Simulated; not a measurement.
# B₂H₂ (triplet): inputs that go wrong at scale of all distances = 1.747, part 2 of 2

Gaussian basis; the settings change from run to run. Earlier steps stand in the parts before.

**4. Attempt 3**

Contents of in.yaml:

```yaml
crystal:
  periodic: [false, false, false]
  atoms:
    - {symbol: B, position_ang: [0.000000, 0.000000, 2.230454]}
    - {symbol: B, position_ang: [0.000000, 0.000000, -3.002386]}
    - {symbol: H, position_ang: [0.000000, 3.459332, 4.139804]}
    - {symbol: H, position_ang: [0.000000, -3.459332, 4.139804]}
basis:
  gaussian: {orbitals: 6-31G}
magnetization: {spin_polarized: false, initial_magnetization: 2}
correlation: {method: ccsdt_q_b, electrons: outside_noble_gas}
scf: {lower_state_search: off}
```

Started as:

```sh
$ dft run in.yaml --threads 1 --pin off --events-out ev --progress --plain --max-ram 2393MiB
```

Output:

```text
Functional definition: HF
  name "HF"
  cite "Fock, Z. Phys. 61, 126 (1930) doi:10.1007/BF01340294"
  parent pbe
  exchange = exact_x
  correlation = 0
these checks for a lower state are left out or cut short: stability, starts, cluster_reference, orbital_swaps, neighbouring_geometries, increment
471 factors; integrals over basis functions are off by at most 5.7e-8 eV
mean field evaluation 1: about -1353.7382 eV, gradient 8.4e0 eV
mean field evaluation 2: about -1353.7386 eV, gradient 8.4e0 eV
mean field evaluation 4: about -1354.2306 eV, gradient 5.2e0 eV
mean field evaluation 8: about -1355.4995 eV, gradient 4.2e0 eV
mean field evaluation 16: about -1357.3122 eV, gradient 2.4e0 eV
mean field -1357.55559297 eV, -49.8892478576 hartree, gradient 3.0e-6 eV, S^2 2.000000; 0 other end points of the search recorded, 0 dependent functions left out
2 core orbitals not correlated: weight in the atoms' cores, before any rotation towards them, 1.000 or more for the frozen orbitals, at most 0.000 for the correlated occupied ones
reference -1357.55559297 eV, -49.8892478576 hartree; 5, 3 occupied and 15, 17 virtual orbitals, 471 factors
second order -3.59619938 eV of doubles, -0.00219097 eV of singles
cycle   1  -3.04231347 eV  change    -1.2e0 eV  update   1.7e-1
cycle   2  -3.84344504 eV  change   -8.0e-1 eV  update   1.5e-1
cycle   3  -4.43104886 eV  change   -5.9e-1 eV  update   1.3e-1
cycle   4  -4.87464819 eV  change   -4.4e-1 eV  update   1.1e-1
cycle   5  -5.21437190 eV  change   -3.4e-1 eV  update   9.4e-2
cycle   6  -5.47583425 eV  change   -2.6e-1 eV  update   7.8e-2
cycle   7  -5.67696588 eV  change   -2.0e-1 eV  update   6.4e-2
cycle   8  -5.83120452 eV  change   -1.5e-1 eV  update   5.1e-2
cycle   9  -6.37741195 eV  change   -5.5e-1 eV  update   4.0e-2
cycle  10  -6.32655176 eV  change    5.1e-2 eV  update   7.0e-3
cycle  11  -6.28101002 eV  change    4.6e-2 eV  update   2.1e-3
cycle  12  -6.29563025 eV  change   -1.5e-2 eV  update   5.4e-3
cycle  13  -6.30602579 eV  change   -1.0e-2 eV  update   3.3e-3
cycle  14  -6.31219677 eV  change   -6.2e-3 eV  update   1.6e-3
cycle  15  -6.31178718 eV  change    4.1e-4 eV  update   7.1e-4
cycle  16  -6.30814137 eV  change    3.6e-3 eV  update   7.7e-4
cycle  17  -6.31568430 eV  change   -7.5e-3 eV  update   1.3e-3
cycle  18  -6.31514120 eV  change    5.4e-4 eV  update   5.5e-4
cycle  19  -6.31531896 eV  change   -1.8e-4 eV  update   5.3e-4
cycle  20  -6.31571144 eV  change   -3.9e-4 eV  update   5.3e-4
cycle  21  -6.31702742 eV  change   -1.3e-3 eV  update   5.0e-4
cycle  22  -6.31634121 eV  change    6.9e-4 eV  update   5.9e-4
cycle  23  -6.31679031 eV  change   -4.5e-4 eV  update   4.9e-4
cycle  24  -6.31703389 eV  change   -2.4e-4 eV  update   5.5e-4
cycle  25  -6.31643340 eV  change    6.0e-4 eV  update   5.8e-4
cycle  26  -6.31619991 eV  change    2.3e-4 eV  update   5.0e-4
cycle  27  -6.31513116 eV  change    1.1e-3 eV  update   4.8e-4
cycle  28  -6.31527407 eV  change   -1.4e-4 eV  update   4.9e-4
cycle  29  -6.31597512 eV  change   -7.0e-4 eV  update   4.9e-4
cycle  30  -6.31655443 eV  change   -5.8e-4 eV  update   4.4e-4
cycle  31  -6.31674702 eV  change   -1.9e-4 eV  update   4.2e-4
cycle  32  -6.31746378 eV  change   -7.2e-4 eV  update   4.1e-4
cycle  33  -6.31685339 eV  change    6.1e-4 eV  update   5.4e-4
cycle  34  -6.31880210 eV  change   -1.9e-3 eV  update   4.3e-4
cycle  35  -6.30936323 eV  change    9.4e-3 eV  update   8.9e-4
cycle  36  -6.31504679 eV  change   -5.7e-3 eV  update   2.2e-3
cycle  37  -6.31597874 eV  change   -9.3e-4 eV  update   5.1e-4
cycle  38  -6.31676681 eV  change   -7.9e-4 eV  update   3.5e-4
cycle  39  -6.31835214 eV  change   -1.6e-3 eV  update   3.0e-4
cycle  40  -6.31723858 eV  change    1.1e-3 eV  update   5.3e-4
cycle  41  -6.31652504 eV  change    7.1e-4 eV  update   3.1e-4
cycle  42  -6.31505662 eV  change    1.5e-3 eV  update   3.4e-4
cycle  43  -6.31324036 eV  change    1.8e-3 eV  update   7.3e-4
cycle  44  -6.31312149 eV  change    1.2e-4 eV  update   1.3e-3
cycle  45  -6.31627854 eV  change   -3.2e-3 eV  update   1.3e-3
cycle  46  -6.31849222 eV  change   -2.2e-3 eV  update   4.4e-4
cycle  47  -6.31736451 eV  change    1.1e-3 eV  update   8.8e-4
cycle  48  -6.31772555 eV  change   -3.6e-4 eV  update   5.0e-4
cycle  49  -6.31693918 eV  change    7.9e-4 eV  update   5.5e-4
cycle  50  -6.31766423 eV  change   -7.3e-4 eV  update   4.3e-4
cycle  51  -6.31587498 eV  change    1.8e-3 eV  update   4.4e-4
cycle  52  -6.31835078 eV  change   -2.5e-3 eV  update   6.8e-4
cycle  53  -6.31573976 eV  change    2.6e-3 eV  update   3.4e-4
cycle  54  -6.31618729 eV  change   -4.5e-4 eV  update   6.9e-4
cycle  55  -6.31761384 eV  change   -1.4e-3 eV  update   5.2e-4
cycle  56  -6.31756366 eV  change    5.0e-5 eV  update   2.2e-4
cycle  57  -6.31759708 eV  change   -3.3e-5 eV  update   2.2e-4
cycle  58  -6.31761054 eV  change   -1.3e-5 eV  update   4.1e-4
cycle  59  -6.31759546 eV  change    1.5e-5 eV  update   2.3e-4
cycle  60  -6.31758540 eV  change    1.0e-5 eV  update   2.1e-4
cycle  61  -6.31761061 eV  change   -2.5e-5 eV  update   1.7e-4
cycle  62  -6.31759886 eV  change    1.2e-5 eV  update   1.7e-4
cycle  63  -6.31753651 eV  change    6.2e-5 eV  update   2.1e-4
cycle  64  -6.31754118 eV  change   -4.7e-6 eV  update   3.1e-4
cycle  65  -6.31758250 eV  change   -4.1e-5 eV  update   2.3e-4
cycle  66  -6.31763776 eV  change   -5.5e-5 eV  update   2.2e-4
cycle  67  -6.31766469 eV  change   -2.7e-5 eV  update   1.4e-4
cycle  68  -6.31768391 eV  change   -1.9e-5 eV  update   1.4e-4
cycle  69  -6.31765338 eV  change    3.1e-5 eV  update   1.4e-4
cycle  70  -6.31766079 eV  change   -7.4e-6 eV  update   1.7e-4
cycle  71  -6.31766554 eV  change   -4.8e-6 eV  update   1.8e-4
cycle  72  -6.31767743 eV  change   -1.2e-5 eV  update   1.6e-4
cycle  73  -6.31768197 eV  change   -4.5e-6 eV  update   2.5e-4
cycle  74  -6.31767855 eV  change    3.4e-6 eV  update   2.7e-4
cycle  75  -6.31771526 eV  change   -3.7e-5 eV  update   1.7e-4
cycle  76  -6.31779679 eV  change   -8.2e-5 eV  update   2.4e-4
cycle  77  -6.31780667 eV  change   -9.9e-6 eV  update   2.9e-4
cycle  78  -6.31780141 eV  change    5.3e-6 eV  update   1.5e-4
cycle  79  -6.31779938 eV  change    2.0e-6 eV  update   1.5e-4
cycle  80  -6.31779020 eV  change    9.2e-6 eV  update   2.0e-4
cycle  81  -6.31779535 eV  change   -5.1e-6 eV  update   3.7e-4
cycle  82  -6.31780352 eV  change   -8.2e-6 eV  update   4.1e-4
cycle  83  -6.31780347 eV  change    4.9e-8 eV  update   2.2e-4
cycle  84  -6.31780956 eV  change   -6.1e-6 eV  update   2.2e-4
cycle  85  -6.31779479 eV  change    1.5e-5 eV  update   1.5e-4
cycle  86  -6.31780768 eV  change   -1.3e-5 eV  update   1.4e-4
cycle  87  -6.31781762 eV  change   -9.9e-6 eV  update   1.5e-4
cycle  88  -6.31780740 eV  change    1.0e-5 eV  update   2.2e-4
cycle  89  -6.31780837 eV  change   -9.8e-7 eV  update   1.7e-4
cycle  90  -6.31780615 eV  change    2.2e-6 eV  update   1.6e-4
cycle  91  -6.31779869 eV  change    7.5e-6 eV  update   1.6e-4
cycle  92  -6.31778103 eV  change    1.8e-5 eV  update   3.9e-4
cycle  93  -6.31778384 eV  change   -2.8e-6 eV  update   2.0e-4
cycle  94  -6.31776547 eV  change    1.8e-5 eV  update   5.0e-4
cycle  95  -6.31772139 eV  change    4.4e-5 eV  update   7.0e-4
cycle  96  -6.31772586 eV  change   -4.5e-6 eV  update   3.2e-4
cycle  97  -6.31772713 eV  change   -1.3e-6 eV  update   3.0e-4
cycle  98  -6.31773356 eV  change   -6.4e-6 eV  update   1.5e-4
cycle  99  -6.31773266 eV  change    9.1e-7 eV  update   1.9e-4
cycle 100  -6.31773675 eV  change   -4.1e-6 eV  update   1.6e-4
cycle 101  -6.31771975 eV  change    1.7e-5 eV  update   1.6e-4
cycle 102  -6.31767734 eV  change    4.2e-5 eV  update   1.7e-4
cycle 103  -6.31767630 eV  change    1.0e-6 eV  update   4.0e-4
cycle 104  -6.31766865 eV  change    7.7e-6 eV  update   4.1e-4
cycle 105  -6.31766807 eV  change    5.8e-7 eV  update   1.4e-4
cycle 106  -6.31767256 eV  change   -4.5e-6 eV  update   4.0e-4
cycle 107  -6.31767702 eV  change   -4.5e-6 eV  update   3.8e-4
cycle 108  -6.31767614 eV  change    8.8e-7 eV  update   6.1e-4
cycle 109  -6.31767660 eV  change   -4.6e-7 eV  update   1.7e-4
cycle 110  -6.31767756 eV  change   -9.6e-7 eV  update   2.1e-4
cycle 111  -6.31770325 eV  change   -2.6e-5 eV  update   6.4e-4
cycle 112  -6.31769348 eV  change    9.8e-6 eV  update   1.9e-4
cycle 113  -6.31769432 eV  change   -8.4e-7 eV  update   2.6e-4
cycle 114  -6.31768435 eV  change    1.0e-5 eV  update   8.2e-4
cycle 115  -6.31763550 eV  change    4.9e-5 eV  update   1.1e-3
cycle 116  -6.31774869 eV  change   -1.1e-4 eV  update   1.7e-3
cycle 117  -6.31789058 eV  change   -1.4e-4 eV  update   9.4e-4
cycle 118  -6.31800174 eV  change   -1.1e-4 eV  update   8.6e-4
cycle 119  -6.31802714 eV  change   -2.5e-5 eV  update   7.7e-4
cycle 120  -6.31802505 eV  change    2.1e-6 eV  update   9.1e-4
cycle 121  -6.31809265 eV  change   -6.8e-5 eV  update   6.9e-4
cycle 122  -6.31811539 eV  change   -2.3e-5 eV  update   2.2e-3
cycle 123  -6.31809386 eV  change    2.2e-5 eV  update   2.6e-4
cycle 124  -6.31807269 eV  change    2.1e-5 eV  update   1.6e-3
cycle 125  -6.31809387 eV  change   -2.1e-5 eV  update   1.2e-3
cycle 126  -6.31811197 eV  change   -1.8e-5 eV  update   6.7e-4
cycle 127  -6.31809251 eV  change    1.9e-5 eV  update   7.5e-4
cycle 128  -6.31813514 eV  change   -4.3e-5 eV  update   2.0e-4
cycle 129  -6.31813849 eV  change   -3.4e-6 eV  update   2.0e-4
cycle 130  -6.31814665 eV  change   -8.2e-6 eV  update   1.3e-4
cycle 131  -6.31815926 eV  change   -1.3e-5 eV  update   1.9e-4
cycle 132  -6.31815630 eV  change    3.0e-6 eV  update   6.6e-4
cycle 133  -6.31816023 eV  change   -3.9e-6 eV  update   6.1e-4
cycle 134  -6.31816618 eV  change   -6.0e-6 eV  update   2.3e-4
cycle 135  -6.31817239 eV  change   -6.2e-6 eV  update   5.0e-4
cycle 136  -6.31817203 eV  change    3.5e-7 eV  update   5.6e-4
cycle 137  -6.31817952 eV  change   -7.5e-6 eV  update   3.0e-4
cycle 138  -6.31816391 eV  change    1.6e-5 eV  update   4.0e-4
cycle 139  -6.31815364 eV  change    1.0e-5 eV  update   9.7e-4
cycle 140  -6.31814343 eV  change    1.0e-5 eV  update   9.4e-4
cycle 141  -6.31812881 eV  change    1.5e-5 eV  update   1.2e-3
cycle 142  -6.31815070 eV  change   -2.2e-5 eV  update   6.7e-4
cycle 143  -6.31814829 eV  change    2.4e-6 eV  update   2.4e-3
cycle 144  -6.31810901 eV  change    3.9e-5 eV  update   1.4e-3
cycle 145  -6.31811256 eV  change   -3.5e-6 eV  update   8.9e-4
cycle 146  -6.31810228 eV  change    1.0e-5 eV  update   7.3e-4
cycle 147  -6.31811927 eV  change   -1.7e-5 eV  update   7.0e-4
cycle 148  -6.31810147 eV  change    1.8e-5 eV  update   5.4e-4
cycle 149  -6.31808727 eV  change    1.4e-5 eV  update   1.5e-3
cycle 150  -6.31810468 eV  change   -1.7e-5 eV  update   1.1e-3
cycle 151  -6.31813108 eV  change   -2.6e-5 eV  update   8.8e-4
cycle 152  -6.31813358 eV  change   -2.5e-6 eV  update   5.7e-4
cycle 153  -6.31811890 eV  change    1.5e-5 eV  update   1.5e-4
cycle 154  -6.31810381 eV  change    1.5e-5 eV  update   2.9e-4
cycle 155  -6.31809493 eV  change    8.9e-6 eV  update   2.2e-4
cycle 156  -6.31810476 eV  change   -9.8e-6 eV  update   1.8e-4
cycle 157  -6.31811448 eV  change   -9.7e-6 eV  update   1.4e-4
cycle 158  -6.31811462 eV  change   -1.4e-7 eV  update   4.8e-4
cycle 159  -6.31811949 eV  change   -4.9e-6 eV  update   8.3e-4
cycle 160  -6.31812253 eV  change   -3.0e-6 eV  update   1.4e-3
cycle 161  -6.31812675 eV  change   -4.2e-6 eV  update   2.4e-4
cycle 162  -6.31812855 eV  change   -1.8e-6 eV  update   2.9e-4
cycle 163  -6.31812596 eV  change    2.6e-6 eV  update   6.4e-5
cycle 164  -6.31812581 eV  change    1.5e-7 eV  update   7.6e-4
cycle 165  -6.31812947 eV  change   -3.7e-6 eV  update   1.7e-4
cycle 166  -6.31813709 eV  change   -7.6e-6 eV  update   7.2e-5
cycle 167  -6.31813978 eV  change   -2.7e-6 eV  update   1.5e-4
cycle 168  -6.31814117 eV  change   -1.4e-6 eV  update   4.5e-5
cycle 169  -6.31813940 eV  change    1.8e-6 eV  update   1.3e-4
cycle 170  -6.31813177 eV  change    7.6e-6 eV  update   8.5e-4
cycle 171  -6.31812731 eV  change    4.5e-6 eV  update   1.5e-4
cycle 172  -6.31814077 eV  change   -1.3e-5 eV  update   1.2e-3
cycle 173  -6.31816862 eV  change   -2.8e-5 eV  update   2.2e-3
cycle 174  -6.31817817 eV  change   -9.5e-6 eV  update   6.1e-4
cycle 175  -6.31818040 eV  change   -2.2e-6 eV  update   6.6e-4
cycle 176  -6.31818103 eV  change   -6.3e-7 eV  update   1.2e-4
cycle 177  -6.31818046 eV  change    5.7e-7 eV  update   1.0e-4
cycle 178  -6.31818345 eV  change   -3.0e-6 eV  update   3.5e-4
cycle 179  -6.31819323 eV  change   -9.8e-6 eV  update   8.6e-4
cycle 180  -6.31819884 eV  change   -5.6e-6 eV  update   8.1e-4
cycle 181  -6.31819976 eV  change   -9.2e-7 eV  update   3.6e-4
cycle 182  -6.31820115 eV  change   -1.4e-6 eV  update   3.0e-4
cycle 183  -6.31820333 eV  change   -2.2e-6 eV  update   3.9e-5
cycle 184  -6.31820855 eV  change   -5.2e-6 eV  update   2.3e-4
cycle 185  -6.31821035 eV  change   -1.8e-6 eV  update   1.6e-4
cycle 186  -6.31820882 eV  change    1.5e-6 eV  update   3.0e-4
cycle 187  -6.31820670 eV  change    2.1e-6 eV  update   4.5e-4
cycle 188  -6.31820406 eV  change    2.6e-6 eV  update   7.1e-5
cycle 189  -6.31820005 eV  change    4.0e-6 eV  update   2.7e-4
cycle 190  -6.31820684 eV  change   -6.8e-6 eV  update   3.2e-4
cycle 191  -6.31821325 eV  change   -6.4e-6 eV  update   2.6e-4
cycle 192  -6.31821675 eV  change   -3.5e-6 eV  update   1.4e-4
cycle 193  -6.31821827 eV  change   -1.5e-6 eV  update   1.1e-4
cycle 194  -6.31821748 eV  change    7.9e-7 eV  update   1.8e-4
cycle 195  -6.31822164 eV  change   -4.2e-6 eV  update   1.5e-4
cycle 196  -6.31822456 eV  change   -2.9e-6 eV  update   8.0e-5
cycle 197  -6.31822931 eV  change   -4.7e-6 eV  update   4.0e-4
cycle 198  -6.31822998 eV  change   -6.7e-7 eV  update   3.3e-4
cycle 199  -6.31822968 eV  change    2.9e-7 eV  update   1.3e-4
cycle 200  -6.31822963 eV  change    5.0e-8 eV  update   5.3e-5
cycle 201  -6.31822951 eV  change    1.3e-7 eV  update   2.4e-5
cycle 202  -6.31822904 eV  change    4.6e-7 eV  update   3.0e-5
cycle 203  -6.31822890 eV  change    1.4e-7 eV  update   4.7e-5
cycle 204  -6.31822895 eV  change   -5.0e-8 eV  update   5.2e-5
cycle 205  -6.31822841 eV  change    5.4e-7 eV  update   7.8e-5
cycle 206  -6.31822473 eV  change    3.7e-6 eV  update   6.4e-5
cycle 207  -6.31822062 eV  change    4.1e-6 eV  update   1.1e-4
cycle 208  -6.31821946 eV  change    1.2e-6 eV  update   1.1e-4
cycle 209  -6.31821927 eV  change    1.9e-7 eV  update   1.5e-4
cycle 210  -6.31821921 eV  change    6.5e-8 eV  update   5.4e-5
cycle 211  -6.31821916 eV  change    4.4e-8 eV  update   4.1e-5
cycle 212  -6.31821846 eV  change    7.0e-7 eV  update   2.6e-5
cycle 213  -6.31821843 eV  change    2.6e-8 eV  update   2.5e-5
cycle 214  -6.31821874 eV  change   -3.1e-7 eV  update   2.6e-5
cycle 215  -6.31821917 eV  change   -4.3e-7 eV  update   4.0e-5
cycle 216  -6.31822052 eV  change   -1.3e-6 eV  update   8.8e-5
cycle 217  -6.31821832 eV  change    2.2e-6 eV  update   3.0e-5
cycle 218  -6.31821685 eV  change    1.5e-6 eV  update   8.6e-5
cycle 219  -6.31821644 eV  change    4.1e-7 eV  update   8.3e-5
cycle 220  -6.31821653 eV  change   -8.6e-8 eV  update   2.3e-5
cycle 221  -6.31821651 eV  change    1.4e-8 eV  update   3.5e-5
cycle 222  -6.31821571 eV  change    8.1e-7 eV  update   4.0e-5
cycle 223  -6.31821643 eV  change   -7.2e-7 eV  update   2.5e-5
cycle 224  -6.31821633 eV  change    9.7e-8 eV  update   4.1e-5
cycle 225  -6.31821673 eV  change   -4.0e-7 eV  update   4.9e-5
cycle 226  -6.31821846 eV  change   -1.7e-6 eV  update   5.5e-5
cycle 227  -6.31821926 eV  change   -8.1e-7 eV  update   1.3e-4
cycle 228  -6.31821913 eV  change    1.4e-7 eV  update   8.4e-5
cycle 229  -6.31821920 eV  change   -7.3e-8 eV  update   7.0e-5
cycle 230  -6.31821902 eV  change    1.8e-7 eV  update   6.6e-5
cycle 231  -6.31821910 eV  change   -7.8e-8 eV  update   7.3e-5
cycle 232  -6.31821862 eV  change    4.8e-7 eV  update   7.4e-5
cycle 233  -6.31821766 eV  change    9.6e-7 eV  update   7.6e-5
cycle 234  -6.31821776 eV  change   -1.0e-7 eV  update   2.0e-5
cycle 235  -6.31821861 eV  change   -8.4e-7 eV  update   4.2e-5
cycle 236  -6.31821762 eV  change    9.9e-7 eV  update   5.4e-5
cycle 237  -6.31821692 eV  change    6.9e-7 eV  update   1.5e-4
cycle 238  -6.31821798 eV  change   -1.1e-6 eV  update   6.2e-5
cycle 239  -6.31822012 eV  change   -2.1e-6 eV  update   2.6e-5
cycle 240  -6.31821890 eV  change    1.2e-6 eV  update   3.2e-5
cycle 241  -6.31821065 eV  change    8.2e-6 eV  update   7.8e-5
cycle 242  -6.31820676 eV  change    3.9e-6 eV  update   2.3e-4
cycle 243  -6.31820675 eV  change    1.9e-8 eV  update   1.1e-4
cycle 244  -6.31820930 eV  change   -2.6e-6 eV  update   2.2e-4
cycle 245  -6.31820952 eV  change   -2.2e-7 eV  update   9.8e-5
cycle 246  -6.31821038 eV  change   -8.6e-7 eV  update   8.1e-5
cycle 247  -6.31820983 eV  change    5.6e-7 eV  update   3.6e-5
cycle 248  -6.31820938 eV  change    4.5e-7 eV  update   1.2e-4
cycle 249  -6.31820962 eV  change   -2.4e-7 eV  update   6.0e-5
cycle 250  -6.31820942 eV  change    2.0e-7 eV  update   3.0e-5
cycle 251  -6.31820790 eV  change    1.5e-6 eV  update   2.6e-5
cycle 252  -6.31820748 eV  change    4.2e-7 eV  update   2.1e-5
cycle 253  -6.31820762 eV  change   -1.4e-7 eV  update   4.5e-5
cycle 254  -6.31820810 eV  change   -4.7e-7 eV  update   2.9e-5
cycle 255  -6.31820810 eV  change   -3.3e-9 eV  update   1.4e-5
cycle 256  -6.31820791 eV  change    1.9e-7 eV  update   2.5e-5
cycle 257  -6.31820790 eV  change    1.6e-8 eV  update   7.6e-5
cycle 258  -6.31820785 eV  change    4.8e-8 eV  update   6.0e-5
cycle 259  -6.31820782 eV  change    3.0e-8 eV  update   7.6e-5
cycle 260  -6.31820742 eV  change    4.0e-7 eV  update   1.1e-4
cycle 261  -6.31820871 eV  change   -1.3e-6 eV  update   7.2e-5
cycle 262  -6.31821021 eV  change   -1.5e-6 eV  update   2.0e-5
cycle 263  -6.31821037 eV  change   -1.6e-7 eV  update   3.6e-5
cycle 264  -6.31821021 eV  change    1.5e-7 eV  update   2.0e-5
cycle 265  -6.31821028 eV  change   -6.6e-8 eV  update   4.8e-5
cycle 266  -6.31821026 eV  change    2.0e-8 eV  update   1.5e-5
cycle 267  -6.31821042 eV  change   -1.6e-7 eV  update   5.5e-5
cycle 268  -6.31821037 eV  change    5.6e-8 eV  update   1.4e-5
cycle 269  -6.31821063 eV  change   -2.6e-7 eV  update   1.3e-5
cycle 270  -6.31821048 eV  change    1.4e-7 eV  update   3.8e-5
cycle 271  -6.31821079 eV  change   -3.1e-7 eV  update   1.5e-5
cycle 272  -6.31821183 eV  change   -1.0e-6 eV  update   6.2e-5
cycle 273  -6.31821151 eV  change    3.2e-7 eV  update   2.1e-5
cycle 274  -6.31821129 eV  change    2.2e-7 eV  update   2.0e-5
cycle 275  -6.31821149 eV  change   -2.0e-7 eV  update   4.2e-5
cycle 276  -6.31821128 eV  change    2.1e-7 eV  update   2.1e-5
cycle 277  -6.31821110 eV  change    1.8e-7 eV  update   5.2e-5
cycle 278  -6.31821134 eV  change   -2.4e-7 eV  update   1.5e-5
cycle 279  -6.31821157 eV  change   -2.3e-7 eV  update   3.3e-5
cycle 280  -6.31821185 eV  change   -2.7e-7 eV  update   1.3e-5
cycle 281  -6.31821199 eV  change   -1.4e-7 eV  update   1.2e-4
cycle 282  -6.31821285 eV  change   -8.6e-7 eV  update   7.9e-5
cycle 283  -6.31821393 eV  change   -1.1e-6 eV  update   1.0e-4
cycle 284  -6.31821424 eV  change   -3.1e-7 eV  update   2.6e-5
cycle 285  -6.31821420 eV  change    4.6e-8 eV  update   2.3e-5
cycle 286  -6.31821267 eV  change    1.5e-6 eV  update   4.0e-5
cycle 287  -6.31821227 eV  change    4.0e-7 eV  update   8.8e-5
cycle 288  -6.31821249 eV  change   -2.2e-7 eV  update   8.5e-5
cycle 289  -6.31821464 eV  change   -2.2e-6 eV  update   2.3e-4
cycle 290  -6.31821377 eV  change    8.7e-7 eV  update   8.9e-5
cycle 291  -6.31821275 eV  change    1.0e-6 eV  update   1.6e-4
cycle 292  -6.31821287 eV  change   -1.2e-7 eV  update   3.2e-4
cycle 293  -6.31821364 eV  change   -7.7e-7 eV  update   2.6e-5
cycle 294  -6.31821273 eV  change    9.1e-7 eV  update   3.5e-5
cycle 295  -6.31821234 eV  change    3.9e-7 eV  update   6.6e-5
cycle 296  -6.31821213 eV  change    2.1e-7 eV  update   8.5e-5
cycle 297  -6.31821040 eV  change    1.7e-6 eV  update   1.8e-4
cycle 298  -6.31820707 eV  change    3.3e-6 eV  update   1.5e-4
cycle 299  -6.31820642 eV  change    6.5e-7 eV  update   2.6e-4
Error: not converged in 300 cycles: update norm 3.674e-4, energy change 3.158e-7 eV, smallest ratio of the change in the update to the step in singles and doubles: 8.5e-4
```

Run time: 10 s. Hardware: 1 thread of Arm Neoverse V2, shared host.

Diagnosis: The run did not converge. The coordinates are scaled by the bohr-ångström factor. The shortest distance is 3.95 Å, against 2.09 Å in the geometry of step 1. To mend it, restore the coordinates in ångström.

**5. Summary**

What follows sums up all 2 parts.

```csv
attempt,level,ended,cause,time
1,'fic_mrcisd_q'/6-31G,refused,this method needs an active space and has none,0.03 s
2,CCSD on UHF/6-31G,converged,one atom lies on top of another,0.48 s
3,CCSDT(Q)/B on ROHF/6-31G,not converged,the coordinates are scaled by the bohr-ångström factor,10 s
```

1 refused, 1 converged, 1 not converged. The input that converges on a wrong geometry or spin is the dangerous one: no error points at it, so geometry and ⟨S²⟩ have to be checked.
